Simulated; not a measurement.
We consider GeS (Pnma, No. 62), described by r²SCAN (PAW).

Numerical settings: plane-wave cutoff 560 eV, 16×14×6 k mesh (along the axes of the cell as run), Fermi–Dirac smearing 0.05 eV, scalar-relativistic PAW data made under PBE.

Properties against volume:

Shape and atoms are relaxed at each volume.

| V (Å³/atom) | P (GPa) | direct gap at Γ (eV) |
|---|---|---|
| 21.226 | 0.88 | 1.308 |
| 21.669 | 0.41 | 1.336 |
| 22.111 | 0.00 | 1.357 |
| 22.553 | -0.33 | 1.381 |
| 22.995 | -0.60 | 1.400 |

A straight line through the gaps at Γ against ln V gives a volume deformation potential dE_g(Γ)/d ln V of 1.1 eV: the gap at Γ narrows under compression.

Measured, for comparison: band gap 1.65 eV (room temperature, no zero-point or thermal correction, our sources range from 1.58 to 1.65; as tabulated in Setten et al. (2017), arXiv:1709.07349).

Note: the volume lies 8 % above that of the published cell; the bulk modulus comes from volumes at which shape and atoms were relaxed; the cell has widely spaced layers and the level no dispersion term, so their spacing and the moduli can rest on weak binding.

Spin–orbit coupling is not included.
